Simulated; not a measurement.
With PBE in a plane-wave PAW code, Pb in the fcc (Cu type) structure (Fm-3m) relaxes to a = 5.041 Å. Pb has 12 nearest neighbours from 3.56 Å (cuboctahedral).

Electronic character: metallic (no gap). Gap from PBE with spin–orbit coupling: none (metallic).

The bulk modulus is 39.6 GPa. The relaxed-ion elastic constants in GPa are C11 = 47.2, C12 = 35.5, C44 = 16.3. The elastic constants imply a Debye temperature near 106 K.

Measured, for comparison: a (Å) 4.902 [static lattice; 0 K; as given in Gábor I. Csonka, John P. Perdew, Adrienn Ruzsinszky et al., Physical Review B (2009), arXiv:0903.4037] against 5.041; B₀ (GPa) 47.0 [static lattice; 0 K; as given in H. Levämäki, M. P. J. Punkkinen, K. Kokko et al., Physical Review B (2014), arXiv:1402.3671] against 39.6; C11 (GPa) 50.0 [temperature not stated; as given in Tobias Brink, Lena Langenohl, Hanna Bishara et al., Physical review. B. (2023), arXiv:2211.14170] against 47.2. The calculation is for a static lattice.

The PBE relaxation kept the symmetry of its start. As this level gives no gap, shear constants depend on the k-mesh and smearing (Fermi–Dirac, 0.1 eV here). Scalar-relativistic: spin–orbit coupling is off unless named, which matters more the heavier the elements.

Potentials: the later of the program's two PAW sets.
